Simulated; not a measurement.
InSb:
Space group F-43m (No. 216); a = 6.6350 Å, b = 6.6350 Å, c = 6.6350 Å, α = 90.00°, β = 90.00°, γ = 90.00°

```tsv
atom	site	symmetry	x	y	z
Sb	4c	-43m	0.2500	0.2500	0.2500
In	4a	-43m	0.0000	0.0000	0.0000
```
(The calculation used a cell of 2 atoms; values per cell refer to that cell.)

Relaxed with PBE. DFT-PBE with PAW potentials gives no gap.

Q: What gap does HSE06 give on the same cell (PAW)?

A: 0.04 eV. The hybrid was solved on a coarser mesh and at special points; its gap is the smallest among all of these. On such a mesh it can open a false gap in a semimetal.

```json
[
 {"k": "Γ", "v1 PBE": "0.00", "c1 PBE": "0.00", "v1 HSE06": "0.00", "c1 HSE06": "0.04"},
 {"k": "X", "v1 PBE": "-2.03", "c1 PBE": "1.37", "v1 HSE06": "…", "c1 HSE06": "…"},
 {"k": "L", "v1 PBE": "-0.90", "c1 PBE": "0.42", "v1 HSE06": "…", "c1 HSE06": "…"},
 {"k": "W", "v1 PBE": "-2.44", "c1 PBE": "3.26", "v1 HSE06": "…", "c1 HSE06": "…"},
 {"k": "K", "v1 PBE": "-1.72", "c1 PBE": "1.65", "v1 HSE06": "…", "c1 HSE06": "…"}
]
```

Q: Top valence (v1) and lowest conduction level (c1) in eV from each method's valence maximum (which need not be a listed point): supply the withheld HSE06 values.

A: 
- W, v1 HSE06: -2.64
- W, c1 HSE06: 4.01
- K, v1 HSE06: -1.87
- K, c1 HSE06: 2.19
- L, v1 HSE06: -0.98
- L, c1 HSE06: 0.97
- X, v1 HSE06: -2.22
- X, c1 HSE06: 1.89

Cost on shared cores: the PBE run (SCF on a 11×11×11 mesh, then bands and DOS) very roughly 28 core-seconds, the HSE06 run (SCF on 5×5×5, then a few points) around 80 core-seconds (rough); the tasks are unlike.

Symmetry was held in the PBE relaxation; phonons on a q-mesh show no instability. The measured gap is 0.26 eV (E0, Γ; static lattice; as given in arXiv:2302.06325), which this level misses. Scalar-relativistic: spin–orbit coupling is off unless named, which matters more the heavier the elements.

Potentials: the later of the program's two PAW sets.
